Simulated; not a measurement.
According to LDA in a plane-wave PAW code, MgTe in the zinc blende structure (F-43m) relaxes to a = 6.369 Å. Mg has 4 nearest neighbours from 2.76 Å (tetrahedral); Te has 4 nearest neighbours from 2.76 Å (tetrahedral). Its formation energy from the elements is -0.84 eV/atom, with no fitted shifts.

The Kohn–Sham gap is 2.38 eV (direct). The valence maximum lies at Γ and the conduction minimum at Γ. Electrons at the band edge weigh 0.16 mₑ (isotropic).

An equation-of-state fit gives a bulk modulus of 38.7 GPa. The relaxed-ion elastic constants in GPa are C11 = 48.4, C12 = 33.9, C44 = 17.4. The elastic constants imply a Debye temperature near 186 K. Without the LO–TO term the highest mode at Γ lies at 245 cm^-1.

Measured, for comparison: gap (eV) 3.67 [0 K or low temperature; 2 K; as given in arXiv:1206.3780] against 2.38 (no spin–orbit coupling). The calculation is for a static lattice.

The cell was relaxed with LDA under the symmetry of its start; of distortions, only those at the zone centre were tested. The references are the lowest solids computed at this level, not always the standard phases. Scalar-relativistic: spin–orbit coupling is off unless named, which matters more the heavier the elements.

Potentials: the later of the program's two PAW sets.
